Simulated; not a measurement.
Question: HgSe (zinc blende, F-43m) is relaxed with the unnamed program at the HSE06 level (PAW). What lattice parameters of the conventional cell result?

Answer: a = 6.179 Å.

Question: Is it a metal or does it have a gap at this level?

Answer: No gap at this level.

Measured, for comparison: a (Å) 6.085 [room temperature; 293 K; as given in arXiv:0908.2634] against 6.179. The calculation is for a static lattice.

The cell was relaxed with HSE06 under the symmetry of its start. The hybrid run found no gap, on a coarse k-mesh. Spin–orbit coupling is left out wherever it is not named.

Potentials: the later of the program's two PAW sets.
